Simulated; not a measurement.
# CHAl (triplet): one geometry, many settings at angle C2–Al1–H3 = 160.6°

Aim: run CHAl (triplet) at one geometry under a spread of methods and options, and see what each costs and gives.

The runs use an electronic-structure code, Gaussian basis; the settings change from run to run.

15 further runs of the same task are left out: 14 that didn't finish, 1 set aside as unsound or not needed.

### Step 1. What is computed

The geometry derives from a PBE0/def2-TZVP stationary point (not a proven minimum). One angle is set to the value named; bond lengths are kept.

3 atoms, charge 0, spin multiplicity 3.

Atoms are counted from 1 here; the program's logs count them from 0.

Bond lengths: Al1–C2 1.916 Å, Al1–H3 1.601 Å. Angles: C2–Al1–H3 160.6°.

### Step 2. CCSDT(Q) on ROHF/STO-3G

Contents of in.yaml:

```yaml
crystal:
  periodic: [false, false, false]
  atoms:
    - {symbol: Al, position_ang: [-0.197531, 0.000000, 0.103597]}
    - {symbol: C, position_ang: [0.125328, 0.000000, -1.785208]}
    - {symbol: H, position_ang: [0.072203, 0.000000, 1.681610]}
basis:
  gaussian: {orbitals: STO-3G}
magnetization: {spin_polarized: false, initial_magnetization: 2}
correlation: {method: ccsdt_q, electrons: outside_noble_gas}
accuracy: high
```

Started as:

```sh
> dft run in.yaml --threads 1 --pin off --events-out ev --progress --plain --max-ram 2393MiB
```

The log of the run, shortened:

```text
Functional definition: HF
  name "HF"
  cite "Fock, Z. Phys. 61, 126 (1930) doi:10.1007/BF01340294"
  parent pbe
[...]
245 factors; integrals over basis functions are off by at most 3.2e-8 eV
[...]
mean field -7530.57521354 eV, -276.7435346905 hartree, gradient 1.5e-8 eV, S^2 2.000000; 3 other end points of the search recorded, 0 dependent functions left out
[...]
determinant -7530.57521354 eV, -276.7435346905 hartree, with singles and doubles -7533.00343700 eV, -276.8327702565 hartree
determinant -7527.93218535 eV, -276.6464051960 hartree, with singles and doubles -7529.81160217 eV, -276.7154724900 hartree
determinant -7527.72351821 eV, -276.6387368200 hartree, with singles and doubles -7531.09533352 eV, -276.7626487471 hartree
determinant -7527.70470329 eV, -276.6380453844 hartree, with singles and doubles -7531.28681558 eV, -276.7696855830 hartree
determinant -7530.11812466 eV, -276.7267369840 hartree, with singles and doubles -7533.00675981 eV, -276.8328923675 hartree
determinant -7530.11812466 eV, -276.7267369840 hartree, with singles and doubles -7533.00705605 eV, -276.8329032543 hartree
determinant -7530.57521354 eV, -276.7435346905 hartree, with singles and doubles -7533.00979959 eV, -276.8330040775 hartree
unrestricted determinant -7530.94680275 eV, -276.7571903421 hartree, S^2 2.5668
6 core orbitals not correlated: weight in the atoms' cores, before any rotation towards them, 0.999 or more for the frozen orbitals, at most 0.000 for the correlated occupied ones
reference -7530.57521354 eV, -276.7435346905 hartree; 5, 3 occupied and 4, 6 virtual orbitals, 245 factors
second order -1.51929127 eV of doubles, -0.03140518 eV of singles
cycle   1  -1.94987819 eV  change   -4.0e-1 eV  update   1.1e-1
[...]
cycle  45  -2.61652105 eV  change   4.2e-10 eV  update  2.0e-10
perturbative correction -0.00507685 eV, -0.0001865707 hartree
Total energy: -7533.19681144 eV, -276.8398766363 hartree
```

Wall time 1.5 s (1 thread of AMD EPYC 9R45, shared host).

From the report: correlation -2.6216 eV; T1 0.064; largest double amplitude 0.15.

### Step 3. BCCD(T) on UHF/6-31G

Contents of in.yaml:

```yaml
crystal:
  periodic: [false, false, false]
  atoms:
    - {symbol: Al, position_ang: [-0.197531, 0.000000, 0.103597]}
    - {symbol: C, position_ang: [0.125328, 0.000000, -1.785208]}
    - {symbol: H, position_ang: [0.072203, 0.000000, 1.681610]}
basis:
  gaussian: {orbitals: 6-31G}
magnetization: {spin_polarized: true, initial_magnetization: 2}
correlation: {method: bccd_t, electrons: valence, diis_vectors: 12}
```

Launched as before.

The log of the run, shortened:

```text
Functional definition: HF
  name "HF"
  cite "Fock, Z. Phys. 61, 126 (1930) doi:10.1007/BF01340294"
  parent pbe
[...]
297 factors; integrals over basis functions are off by at most 1.4e-4 eV
[...]
mean field -7623.17276296 eV, -280.1464318667 hartree, gradient 1.7e-6 eV, S^2 2.741244; 19 other end points of the search recorded, 0 dependent functions left out
determinant -7623.17276296 eV, -280.1464318667 hartree, with singles and doubles -7625.66778135 eV, -280.2381221014 hartree
determinant -7622.59410049 eV, -280.1251664133 hartree, with singles and doubles -7625.17911307 eV, -280.2201638734 hartree
determinant -7622.47352905 eV, -280.1207354945 hartree, with singles and doubles -7625.65474820 eV, -280.2376431418 hartree
determinant -7622.43049650 eV, -280.1191540776 hartree, with singles and doubles -7625.68724175 eV, -280.2388372579 hartree
[...]
determinant -7622.59410049 eV, -280.1251664133 hartree, with singles and doubles -7625.22936719 eV, -280.2220106781 hartree
determinant -7622.47352905 eV, -280.1207354945 hartree, with singles and doubles -7625.71483125 eV, -280.2398511534 hartree
determinant -7622.43049650 eV, -280.1191540776 hartree, with singles and doubles -7625.72367733 eV, -280.2401762407 hartree
6 core orbitals not correlated: weight in the atoms' cores, before any rotation towards them, 1.000 or more for the frozen orbitals, at most 0.000 for the correlated occupied ones
reference -7623.17276296 eV, -280.1464318667 hartree; 5, 3 occupied and 13, 15 virtual orbitals, 297 factors
second order -1.61783804 eV of doubles, -0.00000000 eV of singles
cycle   1  -2.65380606 eV  change   -7.0e-2 eV  update   1.1e-1
[...]
cycle  23  -2.52687579 eV  change   -7.6e-6 eV  update   3.3e-6
perturbative correction -0.18768131 eV, -0.0068971608 hartree
Total energy: -7625.88732005 eV, -280.2461899999 hartree
```

It took 1.3 s on 1 thread of AMD EPYC 9R45, shared host.

From the report: ⟨S²⟩ of the determinant 2.741 (pure triplet: 2.00); correlation -2.7146 eV; largest double amplitude 0.12. The determinant is far from a pure spin state, so its energy mixes those of several spin states (harmless only where they are near-degenerate, as at dissociation).

### Step 4. HF/6-31G

Edit in.yaml of step 3 so:

```diff
@@ -9,2 +9,4 @@
 magnetization: {spin_polarized: true, initial_magnetization: 2}
-correlation: {method: bccd_t, electrons: valence, diis_vectors: 12}
+hamiltonian: {xc: hf}
+scf: {lower_state_search: full}
+output: {forces: true, orbitals: {seedname: orbitals}}
```

Launched as before.

The log of the run, shortened:

```text
Functional definition: HF
  name "HF"
  cite "Fock, Z. Phys. 61, 126 (1930) doi:10.1007/BF01340294"
  parent pbe
[...]
297 factors; integrals over basis functions are off by at most 1.4e-4 eV
[...]
mean field -7623.17276296 eV, -280.1464318667 hartree, gradient 2.2e-5 eV, S^2 2.741244; 15 other end points of the search recorded, 0 dependent functions left out
[...]
reference -7623.17276296 eV, -280.1464318667 hartree; 11, 9 occupied and 13, 15 virtual orbitals, 297 factors
Total energy: -7623.17276296 eV, -280.1464318667 hartree
Atom 0 at    -0.197531     0.000000     0.103597 Å, force    -1.778557    -0.000000     0.246523 eV/Å
Atom 1 at     0.125328     0.000000    -1.785208 Å, force     0.829517     0.000000    -0.050895 eV/Å
Atom 2 at     0.072203     0.000000     1.681610 Å, force     0.949040    -0.000000    -0.195629 eV/Å
Dipole moment:     0.186540     0.000000     0.273754 e Å
```

Run time: 0.39 s. Hardware: 1 thread of AMD EPYC 9R45, shared host.

From the report: ⟨S²⟩ of the determinant 2.741 (pure triplet: 2.00). The determinant is far from a pure spin state, so its energy mixes those of several spin states (harmless only where they are near-degenerate, as at dissociation).

### Step 5. CCSDT(Q) on ROHF/6-31G

Contents of in.yaml:

```yaml
crystal:
  periodic: [false, false, false]
  atoms:
    - {symbol: Al, position_ang: [-0.197531, 0.000000, 0.103597]}
    - {symbol: C, position_ang: [0.125328, 0.000000, -1.785208]}
    - {symbol: H, position_ang: [0.072203, 0.000000, 1.681610]}
basis:
  gaussian: {orbitals: 6-31G}
magnetization: {spin_polarized: false, initial_magnetization: 2}
correlation: {method: ccsdt_q, electrons: outside_noble_gas, diis_vectors: 12}
accuracy: high
```

Launched as before.

The log of the run, shortened:

```text
Functional definition: HF
  name "HF"
  cite "Fock, Z. Phys. 61, 126 (1930) doi:10.1007/BF01340294"
  parent pbe
[...]
530 factors; integrals over basis functions are off by at most 3.8e-9 eV
[...]
mean field -7622.38704912 eV, -280.1175574157 hartree, gradient 2.0e-8 eV, S^2 2.000000; 16 other end points of the search recorded, 0 dependent functions left out
[...]
determinant -7622.38704912 eV, -280.1175574157 hartree, with singles and doubles -7625.69883957 eV, -280.2392634699 hartree
determinant -7621.51232900 eV, -280.0854120442 hartree, with singles and doubles -7625.19743173 eV, -280.2208370717 hartree
determinant -7621.42983241 eV, -280.0823803504 hartree, with singles and doubles -7625.01209036 eV, -280.2140259019 hartree
determinant -7620.46031085 eV, -280.0467510900 hartree, with singles and doubles -7623.03445267 eV, -280.1413490573 hartree
[...]
determinant -7621.51232900 eV, -280.0854120442 hartree, with singles and doubles -7625.20110469 eV, -280.2209720503 hartree
[...]
determinant -7621.84392642 eV, -280.0975980247 hartree, with singles and doubles -7625.70352013 eV, -280.2394354773 hartree
determinant -7621.84392642 eV, -280.0975980247 hartree, with singles and doubles -7625.72465154 eV, -280.2402120421 hartree
unrestricted determinant -7623.17287391 eV, -280.1464359439 hartree, S^2 2.7412
6 core orbitals not correlated: weight in the atoms' cores, before any rotation towards them, 1.000 or more for the frozen orbitals, at most 0.000 for the correlated occupied ones
reference -7622.38704912 eV, -280.1175574157 hartree; 5, 3 occupied and 13, 15 virtual orbitals, 530 factors
second order -2.56917332 eV of doubles, -0.02925071 eV of singles
cycle   1  -2.92587755 eV  change   -3.3e-1 eV  update   1.2e-1
[...]
cycle  43  -3.56771874 eV  change   1.7e-10 eV  update  3.1e-10
perturbative correction -0.01864394 eV, -0.0006851520 hartree
Total energy: -7625.97341180 eV, -280.2493538132 hartree
```

It took 3 s on 1 thread of AMD EPYC 9R45, shared host.

From the report: correlation -3.5864 eV; T1 0.081; largest double amplitude 0.14.

### Step 6. CCSD on UHF/6-31G

Contents of in.yaml:

```yaml
crystal:
  periodic: [false, false, false]
  atoms:
    - {symbol: Al, position_ang: [-0.197531, 0.000000, 0.103597]}
    - {symbol: C, position_ang: [0.125328, 0.000000, -1.785208]}
    - {symbol: H, position_ang: [0.072203, 0.000000, 1.681610]}
basis:
  gaussian: {orbitals: 6-31G}
magnetization: {spin_polarized: true, initial_magnetization: 2}
hamiltonian: {pseudopotentials: {relativity: none}}
correlation: {method: ccsd, electrons: valence}
scf: {lower_state_search: light}
```

Launched as before.

The log of the run, shortened:

```text
Functional definition: HF
  name "HF"
  cite "Fock, Z. Phys. 61, 126 (1930) doi:10.1007/BF01340294"
  parent pbe
[...]
297 factors; integrals over basis functions are off by at most 1.4e-4 eV
[...]
mean field -7623.17276296 eV, -280.1464318667 hartree, gradient 1.7e-6 eV, S^2 2.741244; 19 other end points of the search recorded, 0 dependent functions left out
determinant -7623.17276296 eV, -280.1464318667 hartree, with singles and doubles -7625.66778135 eV, -280.2381221014 hartree
determinant -7622.59410049 eV, -280.1251664133 hartree, with singles and doubles -7625.17911307 eV, -280.2201638734 hartree
determinant -7622.47352905 eV, -280.1207354945 hartree, with singles and doubles -7625.65474820 eV, -280.2376431418 hartree
determinant -7622.43049650 eV, -280.1191540776 hartree, with singles and doubles -7625.68724175 eV, -280.2388372579 hartree
[...]
determinant -7623.17276296 eV, -280.1464318667 hartree, with singles and doubles -7625.75609526 eV, -280.2413675779 hartree
determinant -7622.59410049 eV, -280.1251664133 hartree, with singles and doubles -7625.22936719 eV, -280.2220106781 hartree
determinant -7622.47352905 eV, -280.1207354945 hartree, with singles and doubles -7625.71483125 eV, -280.2398511534 hartree
determinant -7622.43049650 eV, -280.1191540776 hartree, with singles and doubles -7625.72367733 eV, -280.2401762407 hartree
6 core orbitals not correlated: weight in the atoms' cores, before any rotation towards them, 1.000 or more for the frozen orbitals, at most 0.000 for the correlated occupied ones
reference -7623.17276296 eV, -280.1464318667 hartree; 5, 3 occupied and 13, 15 virtual orbitals, 297 factors
second order -1.61783804 eV of doubles, -0.00000000 eV of singles
cycle   1  -2.58333573 eV  change   -3.4e-6 eV  update   3.2e-6
WARN: the results are in doubt because among natural orbitals full CI differs from the method by -0.112 eV
Total energy: -7625.75609869 eV, -280.2413677036 hartree
In doubt: among natural orbitals full CI differs from the method by -0.112 eV
```

It took 1.1 s on 1 thread of AMD EPYC 9R45, shared host.

From the report: ⟨S²⟩ of the determinant 2.741 (pure triplet: 2.00); correlation -2.5833 eV; T1 0.114; largest double amplitude 0.13. The determinant is far from a pure spin state, so its energy mixes those of several spin states (harmless only where they are near-degenerate, as at dissociation). The program marks this result as in doubt; its last lines say why.

(Continued in part 2 of 2.)
